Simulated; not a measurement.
Question: TiAl (L1₀ or tetragonal B2, space group No. 123) is relaxed with PBEsol in a plane-wave PAW code. What lattice parameters of the conventional cell result?

Answer: a = 2.795 Å, c = 4.039 Å.

Measured, for comparison: c (Å) 4.077 [temperature not stated; as given in Rajendra R. Zope, Y. Mishin, Physical review. B, Condensed matter (2003), arXiv:cond-mat/0306298] against 4.039. The calculation is for a static lattice.

Space group P4/mmm (L1₀ or tetragonal B2). The PBEsol relaxation kept the symmetry of its start. No spin polarisation was allowed. Axis ratios of metals converge slowly with the k-mesh, so a and c are less sure than the volume.

Potentials: the later of the program's two PAW sets.
